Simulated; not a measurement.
Results of LDA (plane waves, PAW) for chalcopyrite CuGaS₂.

Settings: plane-wave cutoff 520 eV, 10×10×10 k mesh, Fermi–Dirac smearing 0.01 eV, no spin polarisation, scalar-relativistic PAW data made under PBE.

Shape and atoms are relaxed at each volume.

The direct gap at Γ against volume; x = 100 ln(V/17.715 Å³). One gap is withheld.

| V (Å³/atom) | x | gap (eV) |
|---|---|---|
| 17.007 | -4.08 | 1.124 |
| 17.361 | -2.02 | 1.011 |
| 17.715 | 0.00 | 0.902 |
| 18.070 | 1.98 | 0.799 |
| 18.424 | 3.92 | ? |

Task: Fit a straight line to the rows shown, give the volume deformation potential and predict the withheld gap.

Result: Means of the 4 rows: x̄ = -1.030, ȳ = 0.9590 eV. Σ(x − x̄)(y − ȳ) = -1.0950 and Σ(x − x̄)² = 20.404, so the slope is -0.0537 eV per unit of x, and dE_g/d ln V = -5.4 eV. At x = 3.92: 0.9590 + (-0.0537) × (3.92 − (-1.030)) = 0.693 eV. The run gives 0.700 eV, 0.007 eV above the line, as the curve bends the same way over all rows.

Measured, for comparison: band gap 2.5 eV (temperature not stated, not corrected to a static lattice, direct or pseudo-direct at Γ; as tabulated in Ghosh et al. (2024), arXiv:2401.16805).

Spin–orbit coupling is not included.
